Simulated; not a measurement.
# CCl₃F: a spread of methods and bases, part 2 of 2

Gaussian basis; the settings change from run to run. Earlier steps stand in the parts before.

### Step 10. CCSD/pcseg-2

This run has charge -1, multiplicity 2, 1 DIIS vectors, high accuracy.

Contents of in.yaml:

```yaml
crystal:
  periodic: [false, false, false]
  atoms:
    - {symbol: F, position_ang: [0.922124, -0.835462, 0.668904]}
    - {symbol: C, position_ang: [0.054791, -0.055064, 0.024994]}
    - {symbol: Cl, position_ang: [-1.374377, 0.142685, 1.032835]}
    - {symbol: Cl, position_ang: [-0.370196, -0.829034, -1.497413]}
    - {symbol: Cl, position_ang: [0.817557, 1.503175, -0.270721]}
basis:
  gaussian: {orbitals: pcseg-2}
total_charge: -1
magnetization: {spin_polarized: true, initial_magnetization: 1}
hamiltonian: {xc: {name: HF}}
correlation: {method: ccsd, diis_vectors: 1}
accuracy: high
```

Command:

```bash
$ dft run in.yaml --threads 4 --pin off --events-out ev --progress --plain --max-ram 10444MiB
```

What it wrote:

```text
Functional definition: HF
  name "HF"
  cite "Fock, Z. Phys. 61, 126 (1930) doi:10.1007/BF01340294"
  parent pbe
  exchange = exact_x
  correlation = 0
2784 factors; integrals over basis functions are off by at most 3.8e-9 eV
mean field evaluation 1: about -41242.8718 eV, gradient 2.7e1 eV
mean field evaluation 2: about -41242.9275 eV, gradient 2.7e1 eV
mean field evaluation 4: about -41246.6319 eV, gradient 2.6e0 eV
mean field evaluation 8: about -41246.7773 eV, gradient 3.7e-1 eV
mean field evaluation 16: about -41246.7817 eV, gradient 1.6e-8 eV
mean field evaluation 32: about -41246.0043 eV, gradient 6.6e0 eV
mean field evaluation 64: about -41245.2078 eV, gradient 4.0e-2 eV
mean field evaluation 96: about -41243.2506 eV, gradient 1.5e0 eV
mean field evaluation 128: about -41245.2200 eV, gradient 3.3e-2 eV
mean field evaluation 160: about -41243.3770 eV, gradient 5.4e0 eV
mean field evaluation 192: about -41243.2597 eV, gradient 3.3e-2 eV
mean field evaluation 224: about -41241.3186 eV, gradient 8.8e-1 eV
mean field -41246.78167211 eV, -1515.7912683774 hartree, gradient 6.5e-8 eV, S^2 0.769237; 6 other end points of the search recorded, 0 dependent functions left out
determinant -41246.78167211 eV, -1515.7912683774 hartree, with singles and doubles -41274.06346307 eV, -1516.7938557027 hartree
determinant -41245.21997046 eV, -1515.7338769001 hartree, with singles and doubles -41272.59619469 eV, -1516.7399345842 hartree
determinant -41245.20786053 eV, -1515.7334318686 hartree, with singles and doubles -41272.60527321 eV, -1516.7402682137 hartree
17 core orbitals not correlated: weight in the atoms' cores, before any rotation towards them, 1.000 or more for the frozen orbitals, at most 0.000 for the correlated occupied ones
reference -41246.78167211 eV, -1515.7912683774 hartree; 17, 16 occupied and 128, 129 virtual orbitals, 2784 factors
second order -26.23717871 eV of doubles, -0.00000000 eV of singles
cycle   1  -27.19412582 eV  change    -1.4e0 eV  update   2.0e-2
cycle   2  -27.24072175 eV  change   -4.7e-2 eV  update   4.4e-3
cycle   3  -27.23630489 eV  change    4.4e-3 eV  update   2.4e-3
cycle   4  -27.23991067 eV  change   -3.6e-3 eV  update   1.5e-3
cycle   5  -27.23890741 eV  change    1.0e-3 eV  update   1.1e-3
cycle   6  -27.24045861 eV  change   -1.6e-3 eV  update   6.9e-4
cycle   7  -27.23975074 eV  change    7.1e-4 eV  update   4.5e-4
cycle   8  -27.24028581 eV  change   -5.4e-4 eV  update   3.3e-4
cycle   9  -27.24004631 eV  change    2.4e-4 eV  update   2.3e-4
cycle  10  -27.24031683 eV  change   -2.7e-4 eV  update   1.7e-4
cycle  11  -27.24018424 eV  change    1.3e-4 eV  update   1.1e-4
cycle  12  -27.24030105 eV  change   -1.2e-4 eV  update   7.8e-5
cycle  13  -27.24025614 eV  change    4.5e-5 eV  update   5.6e-5
cycle  14  -27.24030360 eV  change   -4.7e-5 eV  update   4.2e-5
cycle  15  -27.24028413 eV  change    1.9e-5 eV  update   2.9e-5
cycle  16  -27.24030764 eV  change   -2.4e-5 eV  update   2.0e-5
cycle  17  -27.24029972 eV  change    7.9e-6 eV  update   1.4e-5
cycle  18  -27.24030784 eV  change   -8.1e-6 eV  update   1.0e-5
cycle  19  -27.24030599 eV  change    1.9e-6 eV  update   7.7e-6
cycle  20  -27.24030994 eV  change   -4.0e-6 eV  update   5.5e-6
cycle  21  -27.24030929 eV  change    6.5e-7 eV  update   3.8e-6
cycle  22  -27.24031055 eV  change   -1.3e-6 eV  update   2.7e-6
cycle  23  -27.24031064 eV  change   -9.0e-8 eV  update   2.1e-6
cycle  24  -27.24031115 eV  change   -5.1e-7 eV  update   1.5e-6
cycle  25  -27.24031142 eV  change   -2.7e-7 eV  update   1.1e-6
cycle  26  -27.24031151 eV  change   -9.4e-8 eV  update   7.7e-7
cycle  27  -27.24031169 eV  change   -1.7e-7 eV  update   5.7e-7
cycle  28  -27.24031170 eV  change   -1.6e-8 eV  update   4.3e-7
cycle  29  -27.24031185 eV  change   -1.4e-7 eV  update   3.3e-7
cycle  30  -27.24031184 eV  change    9.0e-9 eV  update   2.4e-7
cycle  31  -27.24031191 eV  change   -7.2e-8 eV  update   1.8e-7
cycle  32  -27.24031191 eV  change   9.1e-10 eV  update   1.4e-7
cycle  33  -27.24031198 eV  change   -7.4e-8 eV  update   1.1e-7
cycle  34  -27.24031195 eV  change    3.4e-8 eV  update   9.0e-8
cycle  35  -27.24031199 eV  change   -4.5e-8 eV  update   7.5e-8
cycle  36  -27.24031198 eV  change    1.5e-8 eV  update   6.4e-8
cycle  37  -27.24031198 eV  change   -6.5e-9 eV  update   5.6e-8
cycle  38  -27.24031198 eV  change   -1.5e-9 eV  update   4.9e-8
cycle  39  -27.24031198 eV  change   7.9e-10 eV  update   4.4e-8
cycle  40  -27.24031164 eV  change    3.4e-7 eV  update   1.1e-7
cycle  41  -27.24031168 eV  change   -3.6e-8 eV  update   3.8e-8
cycle  42  -27.24031166 eV  change    2.0e-8 eV  update   2.8e-8
cycle  43  -27.24031168 eV  change   -2.3e-8 eV  update   2.2e-8
cycle  44  -27.24031167 eV  change    1.7e-8 eV  update   1.5e-8
cycle  45  -27.24031168 eV  change   -1.6e-8 eV  update   8.7e-9
cycle  46  -27.24031167 eV  change    8.2e-9 eV  update   6.9e-9
cycle  47  -27.24031168 eV  change   -3.7e-9 eV  update   5.5e-9
cycle  48  -27.24031167 eV  change    3.7e-9 eV  update   5.0e-9
cycle  49  -27.24031168 eV  change   -3.6e-9 eV  update   3.9e-9
Total energy: -41274.02198379 eV, -1516.7923313674 hartree
```

It took 3.3 min on 4 threads of Arm Neoverse V1, shared host; peak memory 4 GiB.

⟨S²⟩ 0.769, T1 0.013.

### Step 11. The runs in one table

```csv
level,charge,multiplicity,geometry,functions,energy (eV),time
wB97X/cc-pVTZ,0,1,relaxed,162,-41323.302,6 s
PBEsol/6-31G*,0,1,relaxed,87,-41232.987,0.75 s
r2SCAN50/STO-3G,0,1,relaxed,37,-40860.044,0.95 s
revPBE/x2c-TZVPPall,0,1,scaled,188,-41435.078,1.4 s
revPBE0/cc-pVTZ-DK,0,1,shaken,162,-41435.139,8 s
wB97/def2-TZVPD,1,2,relaxed,215,-41311.497,97 s
PBE0-DH/aug-cc-pVDZ,1,2,relaxed,127,-41292.469,21 s
PBE/pcseg-2,0,3,relaxed,162,-41300.525,28 s
CCSD/pcseg-2,-1,2,relaxed,162,-41274.022,3.3 min
```

### Step 12. Summary of results

This closing draws on all 2 parts.

```
                                         quantity                  value
                                             runs                      9
                                         quickest  PBEsol/6-31G*, 0.75 s
                                          slowest  CCSD/pcseg-2, 3.3 min
spread of total energies, same state and geometry               463.3 eV
                  dipole, same state and geometry         0.10 to 0.87 D
```

CCSD/pcseg-2 took 262 times as long as PBEsol/6-31G*. The jobs differ in tasks and options as well as level. The totals spread over 463 eV; they can't be compared across methods or bases. At the PBE0-D4/def2-TZVP geometry and in the same state, runs without warnings or point charges leave forces up to 2.51 eV/Å (r2SCAN50/STO-3G), against 2.7 eV/Å where the atoms were moved.
